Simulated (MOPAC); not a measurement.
Input for MOPAC: PM6 on SiF4 (SMILES F[Si](F)(F)F), a point of a bond scan (R = 5.016 Å).

```
PM6 1SCF PRECISE CHARGE=0 THREADS=1
F4Si

F      1.37928899 1     3.70968032 1    -3.08077917 1
Si    -0.00000000 1     0.00000000 1     0.00000000 1
F     -0.55031521 1     0.60764267 1     1.33585265 1
F     -1.11927355 1    -0.85805452 1    -0.68377475 1
F      1.23856096 1    -0.90886325 1     0.31066558 1
```

It printed:

```
*******************************************************************************
 **                                                                           **
 **                              MOPAC v23.2.5                                **
 **                                                                           **
 *******************************************************************************
 ** MOPAC's Digital Object Identifier: https://doi.org/10.5281/zenodo.6511958 **
 **                                                                           **
 ** Please cite the open-source release paper for use of this MOPAC version:  **
 ** J. E. Moussa and J. J. P. Stewart (2026)                                  **
 ** MOPAC: An open-source semiempirical molecular orbital program             **
 ** J. Open Source Softw., 11(119), 8025, https://doi.org/10.21105/joss.08025 **
 *******************************************************************************

                              PM6 CALCULATION RESULTS

 *******************************************************************************
 *  PM6        - The PM6 Hamiltonian to be used
 *
 *
 *
 *                 CHARGE ON SYSTEM = 0
 *
 *
 *
 *  PRECISE    - TIGHTER CRITERIA TO BE USED
 *  1SCF       - DO 1 SCF AND THEN STOP
 *  THREADS=1  - MULTI-THREADING NOT USED
 *  T=         - A TIME OF 172800.0 SECONDS REQUESTED
 *  DUMP=N     - RESTART FILE WRITTEN EVERY 7200.0 SECONDS REQUESTED
 *******************************************************************************
PM6 1SCF PRECISE CHARGE=0 THREADS=1
 F4Si

   ATOM   CHEMICAL          X               Y               Z
  NUMBER   SYMBOL      (ANGSTROMS)     (ANGSTROMS)     (ANGSTROMS)

     1       F          1.37928899  *   3.70968032  *  -3.08077917  *
     2      Si         -0.00000000  *   0.00000000  *   0.00000000  *
     3       F         -0.55031521  *   0.60764267  *   1.33585265  *
     4       F         -1.11927355  *  -0.85805452  *  -0.68377475  *
     5       F          1.23856096  *  -0.90886325  *   0.31066558  *



          CARTESIAN COORDINATES

    NO.       ATOM           X           Y           Z

     1         F          1.3793      3.7097     -3.0808
     2        Si         -0.0000      0.0000      0.0000
     3         F         -0.5503      0.6076      1.3359
     4         F         -1.1193     -0.8581     -0.6838
     5         F          1.2386     -0.9089      0.3107

 General Reference for PM6:
 "Optimization of Parameters for Semiempirical Methods V: Modification of NDDO Approximations
 and Application to 70 Elements", J. J. P. Stewart, J. Mol. Mod., 13, 1173-1213 (2007)
 URL: https://link.springer.com/article/10.1007/s00894-007-0233-4

           Empirical Formula: F4 Si  =     5 atoms



      MOLECULAR POINT GROUP   :   C3v


      RHF CALCULATION, NO. OF DOUBLY OCCUPIED LEVELS = 16


 -------------------------------------------------------------------------------
 PM6 1SCF PRECISE CHARGE=0 THREADS=1
 F4Si



     1SCF WAS SPECIFIED, SO BFGS WAS NOT USED
     SCF FIELD WAS ACHIEVED


                              PM6 CALCULATION
                                                       MOPAC v23.2.5 Linux




          FINAL HEAT OF FORMATION =       -189.09420 KCAL/MOL =    -791.17012 KJ/MOL


          COSMO AREA              =        127.60 SQUARE ANGSTROMS
          COSMO VOLUME            =        102.96 CUBIC ANGSTROMS

          IONIZATION POTENTIAL    =          7.542339 EV
          HOMO LUMO ENERGIES (EV) =         -7.542 -4.590
          NO. OF FILLED LEVELS    =         16
          MOLECULAR WEIGHT        =        104.0791         POINT GROUP:  C3v

          MOLECULAR DIMENSIONS (Angstroms)

            Atom       Atom       Distance
            F     3    F     1     5.73172
            F     5    F     4     2.55947
            F     4    F     1     2.14163


          SCF CALCULATIONS        =          1





   ATOM   CHEMICAL          X               Y               Z
  NUMBER   SYMBOL      (ANGSTROMS)     (ANGSTROMS)     (ANGSTROMS)

     1       F          1.37928899  *   3.70968032  *  -3.08077917  *
     2      Si         -0.00000000  *   0.00000000  *   0.00000000  *
     3       F         -0.55031521  *   0.60764267  *   1.33585265  *
     4       F         -1.11927355  *  -0.85805452  *  -0.68377475  *
     5       F          1.23856096  *  -0.90886325  *   0.31066558  *

                             CARTESIAN COORDINATES

   1    F        1.379288990     3.709680320    -3.080779170
   2   Si       -0.000000000     0.000000000     0.000000000
   3    F       -0.550315210     0.607642670     1.335852650
   4    F       -1.119273550    -0.858054520    -0.683774750
   5    F        1.238560960    -0.908863250     0.310665580


           Empirical Formula: F4 Si  =     5 atoms



      MOLECULAR POINT GROUP   :   C3v


                  EIGENVALUES
 -43.40563 -43.40563 -42.94563 -32.79594 -19.52486 -18.42573 -18.42572 -18.28908
 -17.59469 -17.59468 -17.49722 -17.49722 -17.02038 -10.20064 -10.20063  -7.54234
  -4.58958  -1.60024  -1.60024  -0.65561  -0.65559  -0.57976   0.28566   2.23991
   2.23992


              NET ATOMIC CHARGES AND DIPOLE CONTRIBUTIONS

  ATOM NO.   TYPE          CHARGE      No. of ELECS.   s-Pop       p-Pop       d-Pop
    1          F          -0.640228        7.6402     2.00000     5.64023
    2         Si           1.298839        2.7012     0.82626     0.65933     1.21557
    3          F          -0.219538        7.2195     1.93126     5.28827
    4          F          -0.219537        7.2195     1.93126     5.28827
    5          F          -0.219537        7.2195     1.93126     5.28827
 DIPOLE           X         Y         Z       TOTAL
 POINT-CHG.    -3.787   -10.185     8.459    13.771
 HYBRID         0.290     0.779    -0.647     1.053
 SUM           -3.497    -9.407     7.812    12.718


          ATOMIC ORBITAL ELECTRON POPULATIONS

     Atom    s        px        py        pz      x^2-y^2     xz        z^2       yz        xy
    1  F   2.00000   1.97125   1.81060   1.85838
    2 Si   0.82626   0.22567   0.21489   0.21877   0.19702   0.25513   0.23076   0.23869   0.29396
    3  F   1.93126   1.83259   1.80520   1.65049
    4  F   1.93126   1.71511   1.77662   1.79654
    5  F   1.93126   1.66891   1.76589   1.85347

 **********************
 *                    *
 * JOB ENDED NORMALLY *
 *                    *
 **********************




 == MOPAC DONE ==
```

The run finished.

Cost: around 0.06 core-seconds (rough).
